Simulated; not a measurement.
**Question.** LiBr (rock salt, space group No. 225) is relaxed with the unnamed program at the PBEsol level (PAW). What lattice parameters of the conventional cell result?

**Answer.** a = 5.411 Å.

**Question.** Is it a metal or does it have a gap at this level?

**Answer.** A gap of 4.98 eV.

Measured, for comparison: gap (eV) 7.60 [temperature not stated; as given in arXiv:2211.14644] against 4.98; a (Å) 5.459 [0 K or low temperature; as given in Klaus Doll, Hermann Stoll, Physical review. B, Condensed matter (1998), arXiv:cond-mat/9801031] against 5.411. The calculation is for a static lattice.

Space group Fm-3m (rock salt). The PBEsol relaxation kept the symmetry of its start. Spin–orbit coupling is left out.

Potentials: the later of the program's two PAW sets.
